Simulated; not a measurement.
Si$_{2}$Mo (MoSi2 or CaC2 type, space group No. 139) is relaxed with DFT-PBE with PAW potentials. What lattice parameters of the conventional cell result?

a = 3.217 Å, c = 7.873 Å.

Give the free coordinates with the occupied sites.

In one choice of origin and axes:

| atom | site | symmetry | x | y | z |
|---|---|---|---|---|---|
| Mo | 2a | 4/mmm | 0.0000 | 0.0000 | 0.0000 |
| Si | 4e | 4mm | 0.0000 | 0.0000 | 0.3351 |

Is it a metal or does it have a gap at this level?

No gap at this level.

Measured, for comparison: a (Å) 3.205 [temperature not stated; as given in Orest Pavlosiuk, Przemysław Wojciech Swatek, Jian-Ping Wang et al., Physical review. B. (2022), arXiv:2202.05362] against 3.217; c (Å) 7.845 [temperature not stated; as given in Orest Pavlosiuk, Przemysław Wojciech Swatek, Jian-Ping Wang et al., Physical review. B. (2022), arXiv:2202.05362] against 7.873. The calculation is for a static lattice.

Space group I4/mmm (MoSi2 or CaC2 type). The PBE relaxation kept the symmetry of its start. No spin polarisation was allowed. Scalar-relativistic: spin–orbit coupling is off unless named, which matters more the heavier the elements.

Potentials: the later of the program's two PAW sets.
